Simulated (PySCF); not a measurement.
# BH3 (borane) at 6 levels

Wanted: a comparison of 6 runs (B2PLYP/6-31G*, B3LYP/6-31G*, wB97X-V/6-31G*, UMP2/6-31G*, NEVPT2(6,7)/6-31G*, UCCSD(T)/6-31G*) of BH3 (borane). Input form: a Python script.

Program for the calculation: PySCF 2.14.0.

## 1. Starting point

The species is BH3 (4 atoms), meant as a singlet with charge 0. SMILES: `B`. The B1–H3 distance was set to 1.790 Å, away from the relaxed value. At this shape a bond of the SMILES string is far longer than usual.

Bond lengths: B1–H2 1.193 Å, B1–H4 1.193 Å. Angles: H2–B1–H4 120.0°. A long bond or contact: B1–H3 1.790 Å.

## 2. The energy at B2PLYP/6-31G(d) (spherical functions) (run 1)

calc.py reads:

```python
from pyscf import gto, dft, mp

mol = gto.M(
    atom='''
B      0.300353     1.064315    -0.055082
H      2.130175     1.814158     1.029432
H     -0.521942    -2.214381     0.081258
H     -0.981448     2.500506    -1.230113
''',
    max_memory=1860,
    verbose=4,
    charge=0,
    unit='bohr',
    basis='6-31g*',
)

mf = dft.RKS(mol, xc='0.53*HF + 0.47*B88, 0.73*LYP')
mf.conv_tol = 1e-10
mf.grids.level = 5
mf.kernel()
if not mf.converged:
    mf = mf.newton().run(mf.mo_coeff, mf.mo_occ)

pt = mp.MP2(mf, frozen=1).run()
e_final = mf.e_tot + 0.27 * pt.e_corr
print('PT2 part  %.8f' % (0.27 * pt.e_corr))
print('E = %.10f Eh' % e_final)
```

Launch:

```
$ OMP_NUM_THREADS=1 python calc.py
```

The log of the run:

```text
PySCF version 2.14.0

[INPUT] num. atoms = 4
[INPUT] num. electrons = 8
[INPUT] charge = 0
[INPUT] spin (= nelec alpha-beta = 2S) = 0
[INPUT] symmetry False subgroup None
[INPUT] Mole.unit = bohr
[INPUT] Symbol           X                Y                Z      unit          X                Y                Z       unit  Magmom
[INPUT]  1 B      0.158939962831   0.563211243240  -0.029148139132 AA    0.300353000000   1.064315000000  -0.055082000000 Bohr   0.0
[INPUT]  2 H      1.127240065272   0.960011070608   0.544751954592 AA    2.130175000000   1.814158000000   1.029432000000 Bohr   0.0
[INPUT]  3 H     -0.276199811822  -1.171799961494   0.042999881805 AA   -0.521942000000  -2.214381000000   0.081258000000 Bohr   0.0
[INPUT]  4 H     -0.519359915303   1.323210790969  -0.650947766456 AA   -0.981448000000   2.500506000000  -1.230113000000 Bohr   0.0

nuclear repulsion = 6.57480348625529
number of shells = 12
number of NR pGTOs = 39
number of NR cGTOs = 20
basis = 6-31g*
ecp = {}

******** <class 'pyscf.dft.rks.RKS'> ********
method = RKS
initial guess = minao
damping factor = 0
level_shift factor = 0
DIIS = <class 'pyscf.scf.diis.CDIIS'>
diis_start_cycle = 1
diis_space = 8
diis_damp = 0
SCF conv_tol = 1e-10
SCF conv_tol_grad = None
SCF max_cycles = 50
direct_scf = True
direct_scf_tol = 1e-13
XC library pyscf.dft.libxc version 7.0.0
    S. Lehtola, C. Steigemann, M. J.T. Oliveira, and M. A.L. Marques.,  SoftwareX 7, 1–5 (2018)
XC functionals = 0.53*HF + 0.47*B88, 0.73*LYP
    A. D. Becke.,  Phys. Rev. A 38, 3098 (1988)
    C. Lee, W. Yang, and R. G. Parr.,  Phys. Rev. B 37, 785 (1988)
    B. Miehlich, A. Savin, H. Stoll, and H. Preuss.,  Chem. Phys. Lett. 157, 200 (1989)
radial grids:
    Treutler-Ahlrichs [JCP 102, 346 (1995); DOI:10.1063/1.469408] (M4) radial grids

becke partition: Becke, JCP 88, 2547 (1988); DOI:10.1063/1.454033
pruning grids: <function nwchem_prune>
grids dens level: 5
symmetrized grids: False
atomic radii adjust function: <function treutler_atomic_radii_adjust>
small_rho_cutoff = 0
Set gradient conv threshold to 1e-05
Initial guess from minao.
tot grids = 113784
init E= -26.1183994084576
  HOMO = -0.287077927426903  LUMO = -0.0637541424092058  gap/eV = 6.07695
cycle= 1 E= -26.4518561936699  delta_E= -0.333  |g|= 0.125  |ddm|= 1.27
  HOMO = -0.340549030624209  LUMO = -0.0340299389096206  gap/eV = 8.34081
cycle= 2 E= -26.4588630414407  delta_E= -0.00701  |g|= 0.0516  |ddm|= 0.198
  HOMO = -0.337580033650946  LUMO = -0.00970757746088946  gap/eV = 8.92186
cycle= 3 E= -26.4600602386901  delta_E= -0.0012  |g|= 0.0126  |ddm|= 0.0707
  HOMO = -0.339217312151834  LUMO = -0.0137844614419429  gap/eV = 8.85548
cycle= 4 E= -26.4601462833429  delta_E= -8.6e-05  |g|= 0.000542  |ddm|= 0.0194
  HOMO = -0.339005963208685  LUMO = -0.0136691080109135  gap/eV = 8.85287
cycle= 5 E= -26.4601464569267  delta_E= -1.74e-07  |g|= 8.39e-05  |ddm|= 0.00136
  HOMO = -0.339055849955648  LUMO = -0.0136547575628572  gap/eV = 8.85461
cycle= 6 E= -26.4601464605561  delta_E= -3.63e-09  |g|= 7.97e-06  |ddm|= 0.000185
  HOMO = -0.339054781127744  LUMO = -0.0136524299685326  gap/eV = 8.85465
cycle= 7 E= -26.4601464605898  delta_E= -3.37e-11  |g|= 4.85e-07  |ddm|= 2.71e-05
  HOMO = -0.339054646527717  LUMO = -0.0136522804848744  gap/eV = 8.85465
Extra cycle  E= -26.46014646059  delta_E= -1.71e-13  |g|= 1.08e-07  |ddm|= 1.23e-06
converged SCF energy = -26.46014646059

******** <class 'pyscf.mp.mp2.RMP2'> ********
nocc = 3, nmo = 19
frozen orbitals 1
E(RMP2) = -26.5587305578003  E_corr = -0.0985840972103352
E(SCS-RMP2) = -26.5697158277765  E_corr = -0.109569367186513
E_corr(same-spin) = -0.0100748647683334
E_corr(oppo-spin) = -0.0885092324420018
PT2 part  -0.02661771
E = -26.4867641668 Eh
```

Wall time 1.7 s (1 thread of Arm Neoverse V1, shared host); peak memory 0.18 GiB.

## 3. A single-point energy at B3LYP/6-31G(d) (spherical functions) (run 2)

input.py reads:

```python
from pyscf import gto, dft

mol = gto.M(
    atom='''
B      0.158940     0.563211    -0.029148
H      1.127240     0.960011     0.544752
H     -0.276200    -1.171800     0.043000
H     -0.519360     1.323211    -0.650948
''',
    basis='6-31g*',
    spin=0,
    max_memory=1860,
    verbose=3,
    charge=0,
)

mf = dft.RKS(mol, xc='b3lyp')
mf.grids.level = 5
mf.conv_tol = 1e-10
mf.kernel()
if not mf.converged:
    mf = mf.newton().run(mf.mo_coeff, mf.mo_occ)

etot = mf.e_tot
print('Final energy', etot)
```

Launch:

```
$ OMP_NUM_THREADS=1 python input.py
```

The log of the run:

```text
converged SCF energy = -26.5439734873547
Final energy -26.543973487354663
```

It took 1.8 s on 1 thread of Arm Neoverse V1, shared host; peak memory 0.18 GiB.

Run 3 isn't shown in full; the table further down has it.

## 4. The energy at UMP2/6-31G(d) (spherical functions) (run 4)

calc.py reads:

```python
from pyscf import gto, mp

mol = gto.M(
    atom='B 0.158940 0.563211 -0.029148; H 1.127240 0.960011 0.544752; H -0.276200 -1.171800 0.043000; H -0.519360 1.323211 -0.650948',
    spin=0,
    max_memory=1860,
    basis='6-31g*',
    verbose=3,
)

myscf = mol.UHF()
myscf.conv_tol = 1e-10
myscf.kernel()
if not myscf.converged:
    myscf = myscf.newton().run(myscf.mo_coeff, myscf.mo_occ)
for _ in range(3):
    mo, _, stable, _ = myscf.stability(return_status=True)
    if stable:
        break
    myscf.kernel(myscf.make_rdm1(mo, myscf.mo_occ))

pt = mp.MP2(myscf, frozen=1).run()
etot = pt.e_tot
print('E(%s) = %.9f' % ('MP2', etot))
```

Launch:

```
$ OMP_NUM_THREADS=1 python calc.py
```

The log of the run:

```text
converged SCF energy = -26.3135191847627  <S^2> = 3.4079406e-12  2S+1 = 1
<class 'pyscf.scf.uhf.UHF'> wavefunction is stable in the internal stability analysis
E(UMP2) = -26.3907371339836  E_corr = -0.077217949220927
E(SCS-UMP2) = -26.3992520440325  E_corr = -0.0857328592697626
E(MP2) = -26.390737134
```

It took 0.81 s on 1 thread of Arm Neoverse V1, shared host; peak memory 0.12 GiB.

Run 5 isn't shown in full; the table further down has it.

## 5. The energy at UCCSD(T)/6-31G(d) (spherical functions) (run 6)

run.py reads:

```python
from pyscf import gto, scf, cc

molecule = gto.M(
    atom=[
    ('B', (0.158940, 0.563211, -0.029148)),
    ('H', (1.127240, 0.960011, 0.544752)),
    ('H', (-0.276200, -1.171800, 0.043000)),
    ('H', (-0.519360, 1.323211, -0.650948)),
],
    max_memory=1860,
    verbose=4,
    basis='6-31g*',
)

mf = scf.UHF(molecule)
mf.conv_tol = 1e-10
mf.kernel()
if not mf.converged:
    mf = mf.newton().run(mf.mo_coeff, mf.mo_occ)
for _ in range(3):
    mo, _, stable, _ = mf.stability(return_status=True)
    if stable:
        break
    mf.kernel(mf.make_rdm1(mo, mf.mo_occ))

mycc = cc.CCSD(mf, frozen=1)
mycc.kernel()
e_t = mycc.ccsd_t()
etot = mycc.e_tot + e_t
print('Final energy', etot)
```

Launch:

```
$ OMP_NUM_THREADS=1 python run.py
```

The log of the run:

```text
PySCF version 2.14.0

[INPUT] num. atoms = 4
[INPUT] num. electrons = 8
[INPUT] charge = 0
[INPUT] spin (= nelec alpha-beta = 2S) = 0
[INPUT] symmetry False subgroup None
[INPUT] Mole.unit = angstrom
[INPUT] Symbol           X                Y                Z      unit          X                Y                Z       unit  Magmom
[INPUT]  1 B      0.158940000000   0.563211000000  -0.029148000000 AA    0.300353070238   1.064314540342  -0.055081737079 Bohr   0.0
[INPUT]  2 H      1.127240000000   0.960011000000   0.544752000000 AA    2.130174876655   1.814157866570   1.029432085809 Bohr   0.0
[INPUT]  3 H     -0.276200000000  -1.171800000000   0.043000000000 AA   -0.521942355605  -2.214381072765   0.081258223356 Bohr   0.0
[INPUT]  4 H     -0.519360000000   1.323211000000  -0.650948000000 AA   -0.981448160054   2.500506395012  -1.230113441333 Bohr   0.0

nuclear repulsion = 6.5748026574831
number of shells = 12
number of NR pGTOs = 39
number of NR cGTOs = 20
basis = 6-31g*
ecp = {}

[... 69 lines left out ...]
converged SCF energy = -26.3135191847627  <S^2> = 3.4079406e-12  2S+1 = 1
[... 3 lines left out ...]
******** <class 'pyscf.cc.uccsd.UCCSD'> ********
CC2 = 0
CCSD nocc = (np.int64(3), np.int64(3)), nmo = (19, 19)
frozen orbitals 1
max_cycle = 50
direct = 0
conv_tol = 1e-07
conv_tol_normt = 1e-06
diis_space = 6
diis_start_cycle = 0
diis_start_energy_diff = 1e+09
Init t2, MP2 energy = -0.0772179491875922
Init E_corr(UCCSD) = -0.0772179491876182
cycle = 1  E_corr(UCCSD) = -0.0932431776364314  dE = -0.0160252284  norm(t1,t2) = 0.0613546
cycle = 2  E_corr(UCCSD) = -0.0985302521225227  dE = -0.00528707449  norm(t1,t2) = 0.0264401
cycle = 3  E_corr(UCCSD) = -0.102307089184677  dE = -0.00377683706  norm(t1,t2) = 0.0129997
cycle = 4  E_corr(UCCSD) = -0.102190089439845  dE = 0.000116999745  norm(t1,t2) = 0.00149681
cycle = 5  E_corr(UCCSD) = -0.102196208860334  dE = -6.11942049e-06  norm(t1,t2) = 0.000275723
cycle = 6  E_corr(UCCSD) = -0.102196218033193  dE = -9.17285993e-09  norm(t1,t2) = 6.79555e-05
cycle = 7  E_corr(UCCSD) = -0.102195430135839  dE = 7.87897355e-07  norm(t1,t2) = 1.36044e-05
cycle = 8  E_corr(UCCSD) = -0.102195743996767  dE = -3.13860928e-07  norm(t1,t2) = 3.39599e-06
cycle = 9  E_corr(UCCSD) = -0.102195772855904  dE = -2.88591364e-08  norm(t1,t2) = 1.09008e-06
cycle = 10  E_corr(UCCSD) = -0.102195755472994  dE = 1.73829102e-08  norm(t1,t2) = 4.40675e-07
UCCSD converged
E(UCCSD) = -26.41571494023571  E_corr = -0.1021957554729936
UCCSD(T) correction = -0.00213788176644832
Final energy -26.417852822002153
```

It took 0.99 s on 1 thread of Arm Neoverse V1, shared host; peak memory 0.12 GiB.

## 6. All runs side by side

| run | level | frozen core orbitals | nlc grid | energy (Eh) | dipole moment (D) of the reference | HOMO energy (eV) | LUMO energy (eV) | wall time |
| --- | --- | --- | --- | --- | --- | --- | --- | --- |
| 1 | B2PLYP/6-31G* (spherical functions) | 1 | – | -26.486764 | 0.98 | -9.23 | -0.37 | 1.7 s |
| 2 | B3LYP/6-31G* (spherical functions) | – | – | -26.543973 | 0.92 | -7.96 | -2.11 | 1.8 s |
| 3 | wB97X-V/6-31G* (spherical functions) | – | 1 | -26.524978 | 0.93 | -10.62 | 0.52 | 7.2 s |
| 4 | UMP2/6-31G* (spherical functions) | 1 | – | -26.390737 | 1.10 | -11.00 | 2.03 | 0.81 s |
| 5 | NEVPT2(6,7)/6-31G* (spherical functions) | – | – | -26.409342 | 1.10 | -11.00 | 2.03 | 1.5 s |
| 6 | UCCSD(T)/6-31G* (spherical functions) | 1 | – | -26.417853 | 1.10 | -11.00 | 2.03 | 0.99 s |

## 7. Summary of results

| quantity | value |
| --- | --- |
| run 6: total energy | -26.41785 Eh |
| run 6: dipole moment (Hartree–Fock density) | 1.10 D |
| run 6: HOMO energy (Hartree–Fock orbitals) | -11.00 eV |
| run 6: LUMO energy (Hartree–Fock orbitals) | 2.03 eV |
| run 6: HOMO–LUMO gap (Hartree–Fock orbitals) | 13.02 eV |
| run 6: correlation energy (1 core orbital frozen) | -104.3 mEh |
| run 6: (T) correction | -2.14 mEh |
| run 6: T1 diagnostic | 0.016 |

What this shows: Over runs 1, 2, 3 the dipole moment (its size) runs from 0.92 D (B3LYP/6-31G*) to 0.98 D (B2PLYP/6-31G*). A double hybrid's value is that of its SCF part. Over runs 1, 2, 3 the HOMO–LUMO gap runs from 5.85 eV (B3LYP/6-31G*) to 11.14 eV (wB97X-V/6-31G*). Totals of different functionals can't be ranked against each other. All runs together took 14 s, the longest 7.2 s.
